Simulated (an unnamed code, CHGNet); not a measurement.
# Tetradymite Bi2Se3: properties by level of theory

Reference values: lattice constant a 4.143 Å (measured, temperature not stated, not corrected to a static lattice; as tabulated in Luo et al. (2012), arXiv:1308.1523); lattice parameter c 28.636 Å (measured, temperature not stated, no zero-point or thermal correction; as tabulated in Luo et al. (2012), arXiv:1308.1523).

| level (code) | equilibrium lattice constant a (Å) | lattice parameter c (Å) |
|---|---|---|
| CHGNet-r²SCAN | 4.285 | 27.990 |
| PBEsol+SOC (unnamed code) | 4.143 | 28.137 |
| r²SCAN-D4 (unnamed code) | 4.149 | 29.497 |
| HSE06-D3(BJ) (unnamed code) | 4.090 | 28.240 |
| PBE0-D4 (unnamed code) | 4.103 | 28.618 |

Differences from the reference values (errors of the level alone only where the reference is corrected to a static lattice):

```tsv
level	lattice constant a (%)	lattice parameter c (%)
CHGNet-r²SCAN	+3.43	-2.26
PBEsol+SOC	0.00	-1.74
r²SCAN-D4	+0.14	+3.01
HSE06-D3(BJ)	-1.28	-1.38
PBE0-D4	-0.97	-0.06
```

Nearest: lattice constant a, not ranked (reference at room or unstated temperature); lattice parameter c, not ranked (reference at room or unstated temperature). Values with a doubt, or to which a potential was fitted, aren't ranked.

Machine-learned potentials (CHGNet-r²SCAN) are trained on DFT data: a solid inside that data is no test of them.

Caveats: the cell comes from a level without a dispersion term, which matters for the spacing of layers, chains or molecules (PBEsol+SOC); the cell is wider in the plane and shorter along c than all the first-principles ones, with the same layered structure (CHGNet-r²SCAN). The unnamed code's density-functional and Hartree–Fock values are scalar-relativistic unless marked +SOC, with PAW data made under PBE.

Differences are worked out from the printed values.

The computed numbers hold no vibrational or temperature effects.

The unnamed code is a first-principles code.
